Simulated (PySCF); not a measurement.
Isomers of C4H11N: computed energies against enthalpies of formation

**Measured values to compare with.**

From CRC Handbook of Chemistry and Physics, for the gas at 298.15 K: enthalpy of formation of `CC(C)(C)N` (tert-butylamine) -121 kJ/mol; enthalpy of formation of `CC(C)CN` (isobutylamine) -98.7 kJ/mol; enthalpy of formation of `CCCCN` (butylamine) -91.9 kJ/mol; enthalpy of formation of `CCNCC` -72.2 kJ/mol.

How close the calculation comes is told at the end.

Differences of these values give the isomerisation enthalpies. Geometries: PBE0-D3(BJ)/def2-TZVP; runs in PySCF, gas phase, with a dispersion term only where the level names one. Total electronic energies (Eh):

| SMILES | PBE0-D3(BJ)/def2-TZVP |
| --- | --- |
| CC(C)(C)N | -213.63181 |
| CC(C)CN | -213.62603 |
| CCCCN | -213.62428 |
| CCNCC | -213.61821 |

Geometry of `CC(C)(C)N` (Å):
```
atom  x, y, z in Å
C1    -0.1457   -1.3891   -0.4094
C2    -0.0361    0.0359    0.1355
C3    -1.0972    0.9170   -0.5097
C4     1.3504    0.5936   -0.1570
N5    -0.2374    0.0964    1.5845
H6    -1.1321   -1.8094   -0.1930
H7     0.0031   -1.4201   -1.4926
H8     0.6062   -2.0364    0.0512
H9    -2.1008    0.5442   -0.2831
H10   -1.0217    1.9385   -0.1328
H11   -0.9851    0.9321   -1.5961
H12    1.5426    0.6197   -1.2320
H13    2.1237   -0.0265    0.3063
H14    1.4421    1.6056    0.2415
H15   -1.1529   -0.2701    1.8217
H16    0.4409   -0.4943    2.0533
```

Geometry of `CC(C)CN` (Å):
```
atom  x, y, z in Å
C1    -0.764    1.346    0.134
C2    -0.391   -0.123    0.252
C3    -1.359   -1.004   -0.520
C4     1.039   -0.373   -0.210
N5     2.000    0.341    0.618
H6    -1.757    1.536    0.549
H7    -0.779    1.651   -0.918
H8    -0.040    1.974    0.655
H9    -0.444   -0.406    1.314
H10   -2.386   -0.858   -0.177
H11   -1.116   -2.065   -0.410
H12   -1.332   -0.765   -1.588
H13    1.142   -0.006   -1.238
H14    1.212   -1.460   -0.245
H15    2.021   -0.055    1.550
H16    2.934    0.254    0.240
```

Geometry of `CCCCN` (Å):
```
atom  x, y, z in Å
C1     2.1804    0.0157    0.4553
C2     0.6732    0.0424    0.6408
C3    -0.0840   -0.4370   -0.5864
C4    -1.5999   -0.4491   -0.4183
N5    -2.2423    0.8367   -0.2028
H6     2.4838    0.6497   -0.3826
H7     2.5328   -0.9976    0.2437
H8     2.7028    0.3706    1.3465
H9     0.3600    1.0622    0.8911
H10    0.3958   -0.5817    1.4989
H11    0.2503   -1.4505   -0.8414
H12    0.1769    0.1947   -1.4458
H13   -2.0548   -0.9045   -1.3035
H14   -1.8643   -1.0978    0.4243
H15   -1.9081    1.2676    0.6498
H16   -2.0220    1.4735   -0.9596
```

Geometry of `CCNCC` (Å):
```
atom  x, y, z in Å
C1     2.4592    0.1707   -0.1012
C2     1.1285   -0.4734   -0.4255
N3     0.0489    0.1647    0.2962
C4    -1.2571   -0.3705   -0.0212
C5    -2.3490    0.3789    0.7116
H6     2.6547    0.1278    0.9721
H7     3.2749   -0.3317   -0.6252
H8     2.4704    1.2222   -0.4038
H9     0.9662   -0.4620   -1.5191
H10    1.1480   -1.5291   -0.1321
H11    0.0607    1.1616    0.1105
H12   -1.2679   -1.4247    0.2784
H13   -1.4624   -0.3591   -1.1074
H14   -2.1793    0.3461    1.7896
H15   -2.3771    1.4294    0.4068
H16   -3.3294   -0.0523    0.4993
```

Zero-point and thermal terms are left out, so the computed numbers are electronic energies.

**Comparison with experiment**

Relative to `CC(C)(C)N`, the lowest by measurement, in kJ/mol (measured: enthalpies at 298.15 K; computed: electronic energies):

```tsv
SMILES	measured	PBE0-D3(BJ)/def2-TZVP
CC(C)(C)N	0.0	0.0
CC(C)CN	22.3	15.2
CCCCN	29.1	19.7
CCNCC	48.8	35.7
```

Measured values: -121 kJ/mol (298.15 K; CRC Handbook of Chemistry and Physics) for the first row; the others come from the same table. Mean unsigned miss over the other isomers: PBE0-D3(BJ)/def2-TZVP 9.9 kJ/mol. One conformer stands for `CC(C)CN`, `CCCCN` and `CCNCC`, not necessarily the lowest, while the measurement averages over conformers. Where a level misses, the cause wasn't examined.

Cost: 4 timed runs behind this (PBE0-D3(BJ)/def2-TZVP geometry optimisation; inputs of 16 atoms) took 86 s to 3 min of wall time each, on 1 to 2 threads of various Arm Neoverse and Intel Xeon processors. The hosts were shared, so the times are rough.
